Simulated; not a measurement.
1T (CdI2-type) ZrS₂ was calculated with PBE0 (PAW).

Settings: plane-wave cutoff 460 eV, 9×9×6 k mesh (along the axes of the cell as run), Fermi–Dirac smearing 0.01 eV, scalar-relativistic PAW data made under PBE.

Cell (measured lattice):

```yaml
crystal:
  lattice:
    - [3.66200, 0.00000, 0.00000]
    - [-1.83100, 3.17139, 0.00000]
    - [0.00000, 0.00000, 5.81300]
  atoms:
    - { symbol: Zr, position: [0.00000, 0.00000, 0.00000] }
    - { symbol: S, position: [0.33333, 0.66667, 0.24693] }
    - { symbol: S, position: [0.66667, 0.33333, 0.75307] }
```

Problem. Estimate the band gap and smallest direct gap on the k points sampled that the calculation returns.

Solution. 
band gap: 2.32 eV
smallest direct gap on the k points sampled: 3.05 eV

Measured, for comparison: band gap 1.7 eV (temperature not stated, no zero-point or thermal correction, fundamental, indirect, our sources range from 1.68 to 1.78; as tabulated in Rybak et al. (2022), arXiv:2210.12074).

Note: cell and atoms aren't relaxed at this level (largest force component 0.05 eV/Å, pressure 1.2 GPa).

Spin–orbit coupling is not included.

The computed numbers hold no vibrational or temperature effects.

Computing time: about 12 core-minutes (a rough figure).

The program is a quantum-chemistry and plane-wave code.
